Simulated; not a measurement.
**AlH₄ (doublet): from Hartree-Fock to the top rungs at distance Al1–H4 along a hydrogen transfer = 1.967 Å, cc-pVDZ**

Aim: climb from Hartree-Fock through coupled cluster and multireference methods for AlH₄ (doublet) at one geometry and basis, and see what each rung misses.

Computed with an electronic-structure code, Gaussian basis. Level: cc-pVDZ, core rule «outside noble gas», up to 5 orbitals frozen.

To be run: UHF; CCSD(T) on ROHF; CCSD(T) on UHF; BCCD(T) on ROHF; CISD; CCSDT(Q) on ROHF; CCSDT(Q) on UHF; CCSDTQ on ROHF; CCSDTQ on UHF; CASSCF and MRCISD+Q, 3 electrons in 3 orbitals; CASSCF and NEVPT2, 3 electrons in 3 orbitals; CASSCF and MRCISD+Q, 7 electrons in 8 orbitals; CASSCF and NEVPT2, 7 electrons in 8 orbitals; Full CI.

8 further runs of the same task are left out: 8 for a known fault of the program.

## (1) The geometry

The geometry derives from fragments relaxed apart (PBE0/def2-TZVP) and kept rigid, so it is no stationary point. A hydrogen atom is moved between rigid fragments.

5 atoms, charge 0, spin multiplicity 2.

Atoms are counted from 1 here; the program's logs count them from 0.

Bond lengths: Al1–H2 1.586 Å, Al1–H3 1.586 Å, Al1–H4 1.967 Å. Angles: H2–Al1–H3 120.0°, H2–Al1–H4 120.0°, H3–Al1–H4 120.0°.

In the tables R marks a restricted open-shell determinant and U an unrestricted one; 'valence' is the active space of 7 electrons in 8 orbitals; 'pair' is the active space of 3 electrons in 3 orbitals; energies count from the table's Hartree-Fock row.

## (2) UHF

File in.yaml:

```yaml
crystal:
  periodic: [false, false, false]
  atoms:
    - {symbol: Al, position_ang: [-0.109791, 0.000000, 0.000000]}
    - {symbol: H, position_ang: [-0.902715, 1.373384, 0.000000]}
    - {symbol: H, position_ang: [-0.902714, -1.373384, 0.000000]}
    - {symbol: H, position_ang: [1.857209, 0.000000, 0.000000]}
    - {symbol: H, position_ang: [2.887209, 0.000000, 0.000000]}
basis:
  gaussian: {orbitals: cc-pVDZ}
magnetization: {spin_polarized: true, initial_magnetization: 1}
hamiltonian: {xc: hf}
output: {orbitals: {seedname: orbitals}}
```

Started as:

```console
dft run in.yaml --threads 1 --pin off --events-out ev --progress --plain --max-ram 2816MiB --backend cpu
```

Output:

```text
Functional definition: HF
  name "HF"
  cite "Fock, Z. Phys. 61, 126 (1930) doi:10.1007/BF01340294"
  parent pbe
  exchange = exact_x
  correlation = 0
352 factors; integrals over basis functions are off by at most 1.2e-3 eV
mean field evaluation 1: about -6641.9198 eV, gradient 6.7e0 eV
mean field evaluation 2: about -6641.9360 eV, gradient 6.7e0 eV
mean field evaluation 4: about -6642.6545 eV, gradient 1.1e0 eV
mean field evaluation 8: about -6642.6942 eV, gradient 2.3e-3 eV
mean field -6642.69418206 eV, -244.1145086109 hartree, gradient 1.1e-5 eV, S^2 0.791816; 0 other end points of the search recorded, 0 dependent functions left out
reference -6642.69418206 eV, -244.1145086109 hartree; 9, 8 occupied and 29, 30 virtual orbitals, 352 factors
Total energy: -6642.69418206 eV, -244.1145086109 hartree
```

Wall time 0.27 s (1 thread of AMD EPYC 7R13, shared host).

From the report: ⟨S²⟩ of the determinant 0.792 (pure doublet: 0.75).

## (3) CCSD(T) on ROHF

Changes to in.yaml since step 2:

```diff
@@ -10,4 +10,3 @@
   gaussian: {orbitals: cc-pVDZ}
-magnetization: {spin_polarized: true, initial_magnetization: 1}
-hamiltonian: {xc: hf}
-output: {orbitals: {seedname: orbitals}}
+magnetization: {spin_polarized: false, initial_magnetization: 1}
+correlation: {method: ccsd_t, electrons: outside_noble_gas}
```

Same command.

Output:

```text
Functional definition: HF
  name "HF"
  cite "Fock, Z. Phys. 61, 126 (1930) doi:10.1007/BF01340294"
  parent pbe
  exchange = exact_x
  correlation = 0
352 factors; integrals over basis functions are off by at most 1.2e-3 eV
mean field evaluation 1: about -6641.9096 eV, gradient 7.5e0 eV
mean field evaluation 2: about -6641.9257 eV, gradient 7.6e0 eV
mean field evaluation 4: about -6642.4733 eV, gradient 4.2e-1 eV
mean field evaluation 8: about -6642.4759 eV, gradient 7.7e-4 eV
mean field evaluation 16: about -6642.4757 eV, gradient 9.6e-2 eV
mean field evaluation 32: about -6640.7703 eV, gradient 9.6e-2 eV
mean field -6642.47592595 eV, -244.1064878467 hartree, gradient 3.9e-6 eV, S^2 0.750000; 1 other end points of the search recorded, 0 dependent functions left out
determinant -6642.47592595 eV, -244.1064878467 hartree, with singles and doubles -6645.83885476 eV, -244.2300732009 hartree
determinant -6640.77037068 eV, -244.0438098468 hartree, with singles and doubles -6644.34658299 eV, -244.1752332252 hartree
5 core orbitals not correlated: weight in the atoms' cores, before any rotation towards them, 1.000 or more for the frozen orbitals, at most 0.000 for the correlated occupied ones
reference -6642.47592595 eV, -244.1064878467 hartree; 4, 3 occupied and 29, 30 virtual orbitals, 352 factors
second order -2.47033712 eV of doubles, -0.08934477 eV of singles
cycle   1  -3.36293530 eV  change   -6.5e-6 eV  update   3.1e-4
cycle   2  -3.36297993 eV  change   -4.5e-5 eV  update   2.0e-4
cycle   3  -3.36298901 eV  change   -9.1e-6 eV  update   7.5e-5
cycle   4  -3.36298889 eV  change    1.2e-7 eV  update   2.8e-5
cycle   5  -3.36300638 eV  change   -1.7e-5 eV  update   7.1e-6
cycle   6  -3.36301274 eV  change   -6.4e-6 eV  update   2.4e-6
perturbative correction -0.04825045 eV, -0.0017731713 hartree
Total energy: -6645.88718913 eV, -244.2318494565 hartree
```

Run time: 0.88 s. Hardware: 1 thread of AMD EPYC 7R13, shared host.

From the report: correlation -3.4113 eV; T1 0.025; largest double amplitude 0.04.

## (4) CCSD(T) on UHF

Changes to in.yaml since step 3:

```diff
@@ -10,3 +10,3 @@
   gaussian: {orbitals: cc-pVDZ}
-magnetization: {spin_polarized: false, initial_magnetization: 1}
+magnetization: {spin_polarized: true, initial_magnetization: 1}
 correlation: {method: ccsd_t, electrons: outside_noble_gas}
```

Same command.

Output:

```text
Functional definition: HF
  name "HF"
  cite "Fock, Z. Phys. 61, 126 (1930) doi:10.1007/BF01340294"
  parent pbe
  exchange = exact_x
  correlation = 0
352 factors; integrals over basis functions are off by at most 1.2e-3 eV
mean field evaluation 1: about -6641.9198 eV, gradient 6.7e0 eV
mean field evaluation 2: about -6641.9360 eV, gradient 6.7e0 eV
mean field evaluation 4: about -6642.6545 eV, gradient 1.1e0 eV
mean field evaluation 8: about -6642.6942 eV, gradient 2.3e-3 eV
mean field evaluation 16: about -6642.6675 eV, gradient 1.8e-1 eV
mean field evaluation 32: about -6640.8802 eV, gradient 6.3e-3 eV
mean field -6642.69418206 eV, -244.1145086109 hartree, gradient 5.6e-6 eV, S^2 0.791816; 1 other end points of the search recorded, 0 dependent functions left out
determinant -6642.69418206 eV, -244.1145086109 hartree, with singles and doubles -6645.84069602 eV, -244.2301408662 hartree
determinant -6640.88021024 eV, -244.0478463761 hartree, with singles and doubles -6644.34856537 eV, -244.1753060762 hartree
5 core orbitals not correlated: weight in the atoms' cores, before any rotation towards them, 1.000 or more for the frozen orbitals, at most 0.000 for the correlated occupied ones
reference -6642.69418206 eV, -244.1145086109 hartree; 4, 3 occupied and 29, 30 virtual orbitals, 352 factors
second order -2.32593914 eV of doubles, -0.00000000 eV of singles
cycle   1  -3.14664716 eV  change   -1.3e-4 eV  update   6.2e-4
cycle   2  -3.14681173 eV  change   -1.6e-4 eV  update   4.1e-4
cycle   3  -3.14682314 eV  change   -1.1e-5 eV  update   1.5e-4
cycle   4  -3.14678974 eV  change    3.3e-5 eV  update   5.7e-5
cycle   5  -3.14682660 eV  change   -3.7e-5 eV  update   1.7e-5
cycle   6  -3.14685757 eV  change   -3.1e-5 eV  update   5.8e-6
cycle   7  -3.14686676 eV  change   -9.2e-6 eV  update   1.9e-6
cycle   8  -3.14686671 eV  change    5.3e-8 eV  update   7.1e-7
perturbative correction -0.04511208 eV, -0.0016578385 hartree
Total energy: -6645.88616086 eV, -244.2318116680 hartree
```

Wall time 0.79 s (1 thread of AMD EPYC 7R13, shared host).

From the report: ⟨S²⟩ of the determinant 0.792 (pure doublet: 0.75); correlation -3.1920 eV; T1 0.021; largest double amplitude 0.05.

## (5) BCCD(T) on ROHF

Changes to in.yaml since step 4:

```diff
@@ -10,3 +10,3 @@
   gaussian: {orbitals: cc-pVDZ}
-magnetization: {spin_polarized: true, initial_magnetization: 1}
-correlation: {method: ccsd_t, electrons: outside_noble_gas}
+magnetization: {spin_polarized: false, initial_magnetization: 1}
+correlation: {method: bccd_t, electrons: outside_noble_gas}
```

Same command.

Output:

```text
Functional definition: HF
  name "HF"
  cite "Fock, Z. Phys. 61, 126 (1930) doi:10.1007/BF01340294"
  parent pbe
  exchange = exact_x
  correlation = 0
352 factors; integrals over basis functions are off by at most 1.2e-3 eV
mean field evaluation 1: about -6641.9096 eV, gradient 7.5e0 eV
mean field evaluation 2: about -6641.9257 eV, gradient 7.6e0 eV
mean field evaluation 4: about -6642.4733 eV, gradient 4.2e-1 eV
mean field evaluation 8: about -6642.4759 eV, gradient 7.7e-4 eV
mean field evaluation 16: about -6642.4757 eV, gradient 9.6e-2 eV
mean field evaluation 32: about -6640.7703 eV, gradient 9.6e-2 eV
mean field -6642.47592595 eV, -244.1064878467 hartree, gradient 3.9e-6 eV, S^2 0.750000; 1 other end points of the search recorded, 0 dependent functions left out
determinant -6642.47592595 eV, -244.1064878467 hartree, with singles and doubles -6645.83885476 eV, -244.2300732009 hartree
determinant -6640.77037068 eV, -244.0438098468 hartree, with singles and doubles -6644.34658299 eV, -244.1752332252 hartree
5 core orbitals not correlated: weight in the atoms' cores, before any rotation towards them, 1.000 or more for the frozen orbitals, at most 0.000 for the correlated occupied ones
reference -6642.47592595 eV, -244.1064878467 hartree; 4, 3 occupied and 29, 30 virtual orbitals, 352 factors
second order -2.47033712 eV of doubles, -0.08934477 eV of singles
cycle   1  -3.36661100 eV  change   -3.7e-3 eV  update   4.3e-3
cycle   2  -3.36504040 eV  change    1.6e-3 eV  update   1.9e-3
cycle   3  -3.36410492 eV  change    9.4e-4 eV  update   9.0e-4
cycle   4  -3.36387554 eV  change    2.3e-4 eV  update   2.7e-4
cycle   5  -3.36379337 eV  change    8.2e-5 eV  update   9.4e-5
cycle   6  -3.36376071 eV  change    3.3e-5 eV  update   4.3e-5
cycle   7  -3.36375590 eV  change    4.8e-6 eV  update   2.0e-5
cycle   8  -3.36375769 eV  change   -1.8e-6 eV  update   7.5e-6
perturbative correction -0.04730452 eV, -0.0017384092 hartree
Total energy: -6645.88698816 eV, -244.2318420710 hartree
```

Run time: 0.91 s. Hardware: 1 thread of AMD EPYC 7R13, shared host.

From the report: correlation -3.4111 eV; largest double amplitude 0.05.

## (6) CISD

Changes to in.yaml since step 5:

```diff
@@ -11,2 +11,2 @@
 magnetization: {spin_polarized: false, initial_magnetization: 1}
-correlation: {method: bccd_t, electrons: outside_noble_gas}
+correlation: {active_space: {ras: {orbitals: [3, 1, 29], electrons: 7, max_holes: 2, max_particles: 2}, fixed_orbitals: true}}
```

The command is unchanged.

Output:

```text
Functional definition: HF
  name "HF"
  cite "Fock, Z. Phys. 61, 126 (1930) doi:10.1007/BF01340294"
  parent pbe
  exchange = exact_x
  correlation = 0
352 factors; integrals over basis functions are off by at most 1.2e-3 eV
mean field evaluation 1: about -6641.9096 eV, gradient 7.5e0 eV
mean field evaluation 2: about -6641.9257 eV, gradient 7.6e0 eV
mean field evaluation 4: about -6642.4733 eV, gradient 4.2e-1 eV
mean field evaluation 8: about -6642.4759 eV, gradient 7.7e-4 eV
mean field -6642.47592595 eV, -244.1064878467 hartree, gradient 3.9e-6 eV, S^2 0.750000; 0 other end points of the search recorded, 0 dependent functions left out
reference -6642.47592595 eV, -244.1064878467 hartree; 9, 8 occupied and 29, 30 virtual orbitals, 352 factors
state -6645.68702081 eV, -244.2244934061 hartree
Total energy: -6645.68702081 eV, -244.2244934061 hartree
```

It took 0.58 s on 1 thread of AMD EPYC 7R13, shared host.

From the report: 6,194 determinants.

## (7) CCSDT(Q) on ROHF

Changes to in.yaml since step 6:

```diff
@@ -11,2 +11,2 @@
 magnetization: {spin_polarized: false, initial_magnetization: 1}
-correlation: {active_space: {ras: {orbitals: [3, 1, 29], electrons: 7, max_holes: 2, max_particles: 2}, fixed_orbitals: true}}
+correlation: {method: ccsdt_q, electrons: outside_noble_gas}
```

Same command.

Output:

```text
Functional definition: HF
  name "HF"
  cite "Fock, Z. Phys. 61, 126 (1930) doi:10.1007/BF01340294"
  parent pbe
  exchange = exact_x
  correlation = 0
675 factors; integrals over basis functions are off by at most 2.3e-7 eV
mean field evaluation 1: about -6641.9096 eV, gradient 7.5e0 eV
mean field evaluation 2: about -6641.9257 eV, gradient 7.6e0 eV
mean field evaluation 4: about -6642.4734 eV, gradient 4.3e-1 eV
mean field evaluation 8: about -6642.4760 eV, gradient 7.7e-4 eV
mean field evaluation 16: about -6642.4758 eV, gradient 9.6e-2 eV
mean field evaluation 32: about -6640.7703 eV, gradient 9.5e-2 eV
mean field -6642.47596648 eV, -244.1064893361 hartree, gradient 4.0e-6 eV, S^2 0.750000; 1 other end points of the search recorded, 0 dependent functions left out
determinant -6642.47596648 eV, -244.1064893361 hartree, with singles and doubles -6645.83889253 eV, -244.2300745891 hartree
determinant -6640.77040755 eV, -244.0438112018 hartree, with singles and doubles -6644.34661537 eV, -244.1752344151 hartree
5 core orbitals not correlated: weight in the atoms' cores, before any rotation towards them, 1.000 or more for the frozen orbitals, at most 0.000 for the correlated occupied ones
reference -6642.47596648 eV, -244.1064893361 hartree; 4, 3 occupied and 29, 30 virtual orbitals, 675 factors
second order -2.47038515 eV of doubles, -0.08934514 eV of singles
cycle   1  -3.12046095 eV  change   -5.6e-1 eV  update   6.2e-2
cycle   2  -3.40559674 eV  change   -2.9e-1 eV  update   2.7e-2
cycle   3  -3.42182767 eV  change   -1.6e-2 eV  update   9.2e-3
cycle   4  -3.42812742 eV  change   -6.3e-3 eV  update   4.3e-3
cycle   5  -3.42757397 eV  change    5.5e-4 eV  update   1.5e-3
cycle   6  -3.42722078 eV  change    3.5e-4 eV  update   7.0e-4
cycle   7  -3.42762287 eV  change   -4.0e-4 eV  update   3.1e-4
cycle   8  -3.42776811 eV  change   -1.5e-4 eV  update   1.2e-4
cycle   9  -3.42770797 eV  change    6.0e-5 eV  update   4.6e-5
cycle  10  -3.42769274 eV  change    1.5e-5 eV  update   1.9e-5
cycle  11  -3.42769457 eV  change   -1.8e-6 eV  update   8.0e-6
cycle  12  -3.42769573 eV  change   -1.2e-6 eV  update   2.6e-6
cycle  13  -3.42769731 eV  change   -1.6e-6 eV  update   9.4e-7
cycle  14  -3.42769691 eV  change    4.0e-7 eV  update   3.6e-7
perturbative correction -0.00121655 eV, -0.0000447075 hartree
Total energy: -6645.90487994 eV, -244.2324995817 hartree
```

Run time: 4.5 s. Hardware: 1 thread of AMD EPYC 7R13, shared host.

From the report: correlation -3.4289 eV; T1 0.025; largest double amplitude 0.05.

## (8) CCSDT(Q) on UHF

Changes to in.yaml since step 7:

```diff
@@ -10,3 +10,3 @@
   gaussian: {orbitals: cc-pVDZ}
-magnetization: {spin_polarized: false, initial_magnetization: 1}
+magnetization: {spin_polarized: true, initial_magnetization: 1}
 correlation: {method: ccsdt_q, electrons: outside_noble_gas}
```

The command is unchanged.

Output:

```text
Functional definition: HF
  name "HF"
  cite "Fock, Z. Phys. 61, 126 (1930) doi:10.1007/BF01340294"
  parent pbe
  exchange = exact_x
  correlation = 0
675 factors; integrals over basis functions are off by at most 2.3e-7 eV
mean field evaluation 1: about -6641.9197 eV, gradient 6.7e0 eV
mean field evaluation 2: about -6641.9360 eV, gradient 6.7e0 eV
mean field evaluation 4: about -6642.6545 eV, gradient 1.1e0 eV
mean field evaluation 8: about -6642.6942 eV, gradient 2.3e-3 eV
mean field evaluation 16: about -6642.6675 eV, gradient 1.8e-1 eV
mean field evaluation 32: about -6640.8802 eV, gradient 6.3e-3 eV
mean field -6642.69422322 eV, -244.1145101236 hartree, gradient 5.7e-6 eV, S^2 0.791816; 1 other end points of the search recorded, 0 dependent functions left out
determinant -6642.69422322 eV, -244.1145101236 hartree, with singles and doubles -6645.84073374 eV, -244.2301422525 hartree
determinant -6640.88024795 eV, -244.0478477617 hartree, with singles and doubles -6644.34859749 eV, -244.1753072566 hartree
5 core orbitals not correlated: weight in the atoms' cores, before any rotation towards them, 1.000 or more for the frozen orbitals, at most 0.000 for the correlated occupied ones
reference -6642.69422322 eV, -244.1145101236 hartree; 4, 3 occupied and 29, 30 virtual orbitals, 675 factors
second order -2.32598519 eV of doubles, -0.00000000 eV of singles
cycle   1  -2.86430738 eV  change   -5.4e-1 eV  update   6.3e-2
cycle   2  -3.16630894 eV  change   -3.0e-1 eV  update   3.1e-2
cycle   3  -3.20033414 eV  change   -3.4e-2 eV  update   1.3e-2
cycle   4  -3.20878572 eV  change   -8.5e-3 eV  update   5.1e-3
cycle   5  -3.20883946 eV  change   -5.4e-5 eV  update   2.2e-3
cycle   6  -3.20890650 eV  change   -6.7e-5 eV  update   9.3e-4
cycle   7  -3.20947617 eV  change   -5.7e-4 eV  update   4.0e-4
cycle   8  -3.20962784 eV  change   -1.5e-4 eV  update   1.7e-4
cycle   9  -3.20951398 eV  change    1.1e-4 eV  update   6.6e-5
cycle  10  -3.20949658 eV  change    1.7e-5 eV  update   2.5e-5
cycle  11  -3.20949867 eV  change   -2.1e-6 eV  update   1.1e-5
cycle  12  -3.20950129 eV  change   -2.6e-6 eV  update   3.8e-6
cycle  13  -3.20950331 eV  change   -2.0e-6 eV  update   1.7e-6
cycle  14  -3.20950180 eV  change    1.5e-6 eV  update   6.9e-7
cycle  15  -3.20950093 eV  change    8.7e-7 eV  update   3.1e-7
cycle  16  -3.20950075 eV  change    1.8e-7 eV  update   1.5e-7
perturbative correction -0.00126181 eV, -0.0000463706 hartree
Total energy: -6645.90498578 eV, -244.2325034713 hartree
```

It took 4.2 s on 1 thread of AMD EPYC 7R13, shared host.

From the report: ⟨S²⟩ of the determinant 0.792 (pure doublet: 0.75); correlation -3.2108 eV; T1 0.022; largest double amplitude 0.05.

## (9) CCSDTQ on ROHF

Changes to in.yaml since step 8:

```diff
@@ -10,3 +10,3 @@
   gaussian: {orbitals: cc-pVDZ}
-magnetization: {spin_polarized: true, initial_magnetization: 1}
-correlation: {method: ccsdt_q, electrons: outside_noble_gas}
+magnetization: {spin_polarized: false, initial_magnetization: 1}
+correlation: {method: ccsdtq, electrons: outside_noble_gas}
```

Started as:

```console
dft run in.yaml --threads 2 --pin off --events-out ev --progress --plain --max-ram 16896MiB --backend cuda --devices 0, --max-vram 18GiB
```

Output:

```text
Functional definition: HF
  name "HF"
  cite "Fock, Z. Phys. 61, 126 (1930) doi:10.1007/BF01340294"
  parent pbe
  exchange = exact_x
  correlation = 0
675 factors; integrals over basis functions are off by at most 2.3e-7 eV
mean field evaluation 1: about -6641.9096 eV, gradient 7.5e0 eV
mean field evaluation 2: about -6641.9257 eV, gradient 7.6e0 eV
mean field evaluation 4: about -6642.4735 eV, gradient 4.3e-1 eV
mean field evaluation 8: about -6642.4760 eV, gradient 7.7e-4 eV
mean field evaluation 16: about -6642.4758 eV, gradient 9.6e-2 eV
mean field evaluation 32: about -6640.7703 eV, gradient 9.5e-2 eV
mean field -6642.47596648 eV, -244.1064893361 hartree, gradient 4.0e-6 eV, S^2 0.750000; 1 other end points of the search recorded, 0 dependent functions left out
determinant -6642.47596648 eV, -244.1064893361 hartree, with singles and doubles -6645.83889150 eV, -244.2300745511 hartree
determinant -6640.77040755 eV, -244.0438112018 hartree, with singles and doubles -6644.34661445 eV, -244.1752343812 hartree
5 core orbitals not correlated: weight in the atoms' cores, before any rotation towards them, 1.000 or more for the frozen orbitals, at most 0.000 for the correlated occupied ones
reference -6642.47596648 eV, -244.1064893361 hartree; 4, 3 occupied and 29, 30 virtual orbitals, 675 factors
second order -2.47038515 eV of doubles, -0.08934514 eV of singles
cycle   1  -3.12046212 eV  change   -5.6e-1 eV  update   6.2e-2
cycle   2  -3.40665481 eV  change   -2.9e-1 eV  update   2.8e-2
cycle   3  -3.42130826 eV  change   -1.5e-2 eV  update   9.4e-3
cycle   4  -3.42923877 eV  change   -7.9e-3 eV  update   4.5e-3
cycle   5  -3.42931740 eV  change   -7.9e-5 eV  update   1.6e-3
cycle   6  -3.42888971 eV  change    4.3e-4 eV  update   7.5e-4
cycle   7  -3.42921669 eV  change   -3.3e-4 eV  update   3.4e-4
cycle   8  -3.42939939 eV  change   -1.8e-4 eV  update   1.3e-4
cycle   9  -3.42935047 eV  change    4.9e-5 eV  update   5.3e-5
cycle  10  -3.42932967 eV  change    2.1e-5 eV  update   2.2e-5
cycle  11  -3.42932712 eV  change    2.5e-6 eV  update   9.9e-6
cycle  12  -3.42933014 eV  change   -3.0e-6 eV  update   4.0e-6
cycle  13  -3.42933223 eV  change   -2.1e-6 eV  update   1.3e-6
cycle  14  -3.42933195 eV  change    2.8e-7 eV  update   5.9e-7
Total energy: -6645.90529843 eV, -244.2325149608 hartree
```

Wall time 15 s (1 × H100 (card shared with other runs) with 2 threads of AMD EPYC 7R13, shared host); peak host memory 0.86 GiB.

From the report: correlation -3.4293 eV; T1 0.025; largest double amplitude 0.05.

[end of part 1 of 2]
